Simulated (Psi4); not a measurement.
**C4H8 (cis-2-butene) at B3LYP/6-31G(d) (spherical functions)**

Aim: the vertical ionisation energy of C4H8 (cis-2-butene) at B3LYP/6-31G* (spherical functions), from 2 runs. 

The results are computed with Psi4 1.11.

1 further run of the same task is left out (set aside as unsound or not needed). Runs told in other sessions of the task aren't counted.

**The experiment to reproduce.**

From NIST CCCBDB, for the gas: dipole moment 0.26 D.

How close the calculation comes is told below.

**1. The system as given**

C4H8: 12 atoms, total charge 0, spin state singlet. As SMILES, `C/C=C\C`. Geometry: relaxed at PBE0-D4/def2-TZVP.

Bond lengths: C1–C2 1.491 Å, C2–C3 1.330 Å, C3–C4 1.491 Å, C1–H5 1.095 Å, C1–H6 1.095 Å, C1–H7 1.090 Å, C2–H8 1.088 Å, C3–H9 1.088 Å, C4–H10 1.095 Å, C4–H11 1.090 Å, C4–H12 1.095 Å. Some angles: C1–C2–C3 127.6°, C2–C3–C4 127.6°, C1–C2–H8 115.2°, C3–C2–H8 117.2°, C2–C1–H5 110.7°, C2–C1–H6 110.7°, C2–C1–H7 112.9°, C2–C3–H9 117.2°, C4–C3–H9 115.2°, C3–C4–H10 110.7°.

**2. Energy and forces at B3LYP/6-31G(d) (spherical functions)**

The input, calc.py:

```python
import psi4

psi4.set_memory('2200 MB')
psi4.set_num_threads(1)
psi4.core.set_output_file('output.dat', False)

geom = psi4.geometry("""
0 1
C
C 1 1.491
C 2 1.330213 1 127.60258
C 3 1.490997 2 127.60539 1 -0.00738
H 1 1.094813 2 110.72591 3 120.93134
H 1 1.094802 5 106.49782 2 -120.44337
H 1 1.089991 6 107.84562 5 115.54079
H 2 1.08789 3 117.15469 4 179.97503
H 3 1.087896 2 117.15483 8 0.01512
H 4 1.094844 3 110.72179 9 58.95543
H 4 1.090038 10 107.84637 3 -124.01366
H 4 1.094829 11 107.8486 10 114.65285
symmetry c1
no_reorient
no_com
""")

psi4.set_options({
    'basis': '6-31G*',
    'puream': True,
    'e_convergence': 1e-09,
    'd_convergence': 1e-08,
    'scf_type': 'pk',
    'dft_radial_points': 99,
    'dft_spherical_points': 590,
})

E, wfn = psi4.gradient('b3lyp', molecule=geom, return_wfn=True)
psi4.oeprop(wfn, 'WIBERG_LOWDIN_INDICES', 'MULLIKEN_CHARGES', 'MAYER_INDICES')
print('gradient / Eh bohr^-1')
print(E.np.round(6))
print(f'energy = {wfn.energy():.10f} Eh')
```

Command:

```bash
$ python calc.py
```

output.dat:

```text
[...]
  Running in c1 symmetry.
[...]
  Nuclear repulsion =  117.996742388638680
[...]
  Multiplicity = 1
[...]
  Nalpha       = 16
  Nbeta        = 16
[...]
    Number of basis functions: 72
[...]
   @RKS iter   1:  -156.85980033556547   -3.06456e-01   1.11128e-02 DIIS/ADIIS
[...]
   @RKS iter  11:  -157.22134250386924   -4.54747e-13   6.28314e-10 DIIS
[...]
    Orbital Energies [Eh]
    ---------------------
    Doubly Occupied:
       1A    -10.169454     2A    -10.168673     3A    -10.166706
       4A    -10.166684     5A     -0.792051     6A     -0.719369
       7A     -0.650351     8A     -0.520410     9A     -0.474313
      10A     -0.413367    11A     -0.409655    12A     -0.397710
      13A     -0.380489    14A     -0.357516    15A     -0.327517
      16A     -0.234558
[...]
  @RKS Final Energy:  -157.22134250386924
   => Energetics <=
    Nuclear Repulsion Energy =            117.9967423886386797
    One-Electron Energy =                -443.3509720532874780
    Two-Electron Energy =                 188.1394391096089294
    DFT Exchange-Correlation Energy =     -20.0065519488293475
    Empirical Dispersion Energy =           0.0000000000000000
    VV10 Nonlocal Energy =                  0.0000000000000000
    Total Energy =                       -157.2213425038692378
[...]
 Multipole Moments:
 ------------------------------------------------------------------------------------
     Multipole            Electronic (a.u.)      Nuclear  (a.u.)        Total (a.u.)
 ------------------------------------------------------------------------------------
 L = 1.  Multiply by 2.5417464519 to convert [e a0] to [Debye]
 Dipole X            :          0.0007471           -0.0010805           -0.0003334
 Dipole Y            :          1.0663456           -1.1084083           -0.0420627
 Dipole Z            :          1.3844305           -1.4390428           -0.0546123
 Magnitude           :                                                    0.0689339
[...]
  -Total Gradient:
     Atom            X                  Y                   Z
    ------   -----------------  -----------------  -----------------
       1       -0.000018536747    -0.001069399470     0.003843712467
       2        0.000005923950    -0.005766719743    -0.000647515352
       3        0.000035974430     0.000844309870    -0.005752582487
       4       -0.000006551194     0.004003931661    -0.000033567011
       5        0.001987407566    -0.001166635514     0.001546868293
       6       -0.001981829537    -0.001172476151     0.001546555624
       7        0.000002298601     0.001766827100     0.001350543566
       8       -0.000000225830    -0.002184274316    -0.000249410232
       9       -0.000019347483     0.000314433271    -0.002172328049
      10        0.001965705024     0.001785564594    -0.000725012720
      11       -0.000001433250     0.000852770213     0.002021622125
      12       -0.001969404496     0.001790753369    -0.000730077098
[...]
  Mulliken Charges: (a.u.)
   Center  Symbol    Alpha    Beta     Spin     Total
       1     C     3.24428  3.24428  0.00000 -0.48856
       2     C     3.04350  3.04350  0.00000 -0.08700
       3     C     3.04350  3.04350  0.00000 -0.08700
       4     C     3.24427  3.24427  0.00000 -0.48855
       5     H     0.42297  0.42297  0.00000  0.15406
       6     H     0.42299  0.42299  0.00000  0.15401
       7     H     0.42436  0.42436  0.00000  0.15129
       8     H     0.44190  0.44190  0.00000  0.11620
       9     H     0.44190  0.44190  0.00000  0.11620
      10     H     0.42298  0.42298  0.00000  0.15405
      11     H     0.42436  0.42436  0.00000  0.15128
[...]
```

On the terminal:

```text
gradient / Eh bohr^-1
[[-1.900e-05 -1.069e-03  3.844e-03]
 [ 6.000e-06 -5.767e-03 -6.480e-04]
 [ 3.600e-05  8.440e-04 -5.753e-03]
 [-7.000e-06  4.004e-03 -3.400e-05]
 [ 1.987e-03 -1.167e-03  1.547e-03]
 [-1.982e-03 -1.172e-03  1.547e-03]
 [ 2.000e-06  1.767e-03  1.351e-03]
 [-0.000e+00 -2.184e-03 -2.490e-04]
 [-1.900e-05  3.140e-04 -2.172e-03]
 [ 1.966e-03  1.786e-03 -7.250e-04]
 [-1.000e-06  8.530e-04  2.022e-03]
 [-1.969e-03  1.791e-03 -7.300e-04]]
energy = -157.2213425039 Eh
```

Wall time 17 s (1 thread of Intel Xeon 6975P-C (Granite Rapids), shared host); peak memory 1.5 GiB.

**3. The doublet cation**

The input, input.json:

```json
{
 "schema_name": "qcschema_input",
 "schema_version": 1,
 "molecule": {
  "schema_name": "qcschema_molecule",
  "schema_version": 2,
  "symbols": ["C", "C", "C", "C", "H", "H", "H", "H", "H", "H", "H", "H"],
  "geometry": [-1.9312812, 2.38067697, -0.19290324, -1.27467696, 0.18441837, 1.44541372, 0.52099749, -1.53241671, 1.06212057, 2.32050809, -1.68484202, -1.10057649, -3.90118841, 2.26706664, -0.8149066, -1.7470896, 4.15575341, 0.85372157, -0.74562924, 2.51203183, -1.87209498, -2.4136149, -0.01260447, 3.14552472, 0.72223443, -3.01135417, 2.47586248, 2.1162098, -3.48631793, -2.09733144, 2.05670232, -0.17094463, -2.47229089, 4.27684706, -1.6014862, -0.43255831],
  "molecular_charge": 1,
  "molecular_multiplicity": 2,
  "fix_symmetry": "c1"
 },
 "driver": "gradient",
 "model": {
  "method": "b3lyp",
  "basis": "6-31G*"
 },
 "keywords": {
  "reference": "uks",
  "puream": true,
  "e_convergence": 1e-09,
  "d_convergence": 1e-08,
  "scf_type": "pk",
  "dft_radial_points": 99,
  "dft_spherical_points": 590,
  "maxiter": 100
 }
}
```

Command:

```bash
$ psi4 --qcschema input.json -n 1 --memory 2200MB
```

stdout, cut to the lines that bear on the results:

```text
[...]
  Running in c1 symmetry.
[...]
  Nuclear repulsion =  117.996749242944048
[...]
  Multiplicity = 2
[...]
  Nalpha       = 16
  Nbeta        = 15
[...]
    Number of basis functions: 72
[...]
   @UKS iter   1:  -156.68874694917446   -1.35402e-01   8.65919e-03 DIIS/ADIIS
[...]
   @UKS iter  11:  -156.89294710610932   -5.31486e-12   6.66533e-09 DIIS
[...]
   @S^2 Observed:                7.518068735E-01
[...]
  @UKS Final Energy:  -156.89294710610932
   => Energetics <=
    Nuclear Repulsion Energy =            117.9967492429440483
    One-Electron Energy =                -435.3585910052364625
    Two-Electron Energy =                 180.2140564897082413
    DFT Exchange-Correlation Energy =     -19.7451618335251133
    Empirical Dispersion Energy =           0.0000000000000000
    VV10 Nonlocal Energy =                  0.0000000000000000
    Total Energy =                       -156.8929471061093182
  UHF NO Occupations:
  HONO-2 :   14  A 1.9997905
  HONO-1 :   15  A 1.9997676
[...]
 Multipole Moments:
[...]
  -Total Gradient:
     Atom            X                  Y                   Z
    ------   -----------------  -----------------  -----------------
       1       -0.016727902019     0.015888313300     0.003471188869
       2        0.072702351574    -0.077121661177    -0.006854841485
       3       -0.078221580804     0.067224466115     0.025372769128
       4        0.016645392888    -0.015949621736    -0.003583591895
       5        0.007254582499    -0.000180735502    -0.003482839775
       6        0.003562292762    -0.003415727883    -0.006351990659
       7       -0.000113805466    -0.000482001330     0.000739632626
       8        0.001601203504     0.000017162613    -0.002100185945
       9       -0.000481839013     0.001988395844    -0.001664943848
      10       -0.001102793830     0.007764841598    -0.001730866950
      11       -0.000327293821    -0.000285359487     0.000749813422
      12       -0.004790320640     0.004552456371    -0.004565153444
[...]
```

Wall time 24 s (1 thread of Intel Xeon 6975P-C (Granite Rapids), shared host); peak memory 1.5 GiB.

**4. What came out**

At B3LYP/6-31G* (spherical functions):

```
                                          quantity          value
                        singlet C4H8: total energy  -157.22134 Eh
                       singlet C4H8: dipole moment         0.18 D
                         singlet C4H8: HOMO energy       -6.38 eV
                         singlet C4H8: LUMO energy        1.07 eV
                       singlet C4H8: HOMO–LUMO gap        7.45 eV
            singlet C4H8: largest force on an atom     0.299 eV/Å
                      doublet cation: total energy  -156.89295 Eh
doublet cation: HOMO energy (highest over α and β)      -14.35 eV
 doublet cation: LUMO energy (lowest over α and β)      -11.46 eV
                              doublet cation: ⟨S²⟩          0.752
          doublet cation: largest force on an atom     5.462 eV/Å
vertical ionisation energy (to the doublet cation)       8.936 eV
```

What this shows: Removing an electron at fixed nuclei costs 8.94 eV (862 kJ/mol). The largest force (singlet C4H8) is 0.30 eV/Å: the shape isn't a stationary point for this species at this level. −ε(HOMO) before ionisation, 6.38 eV, is 2.55 eV below this ionisation energy. Mulliken charges (singlet C4H8) run from -0.49 on C1 to +0.15 on H5; they depend strongly on the basis. At B3LYP/6-31G*: Experiment gives 0.26 D for the dipole moment (NIST CCCBDB), so the computed value is 0.08 D (33 %) too low.
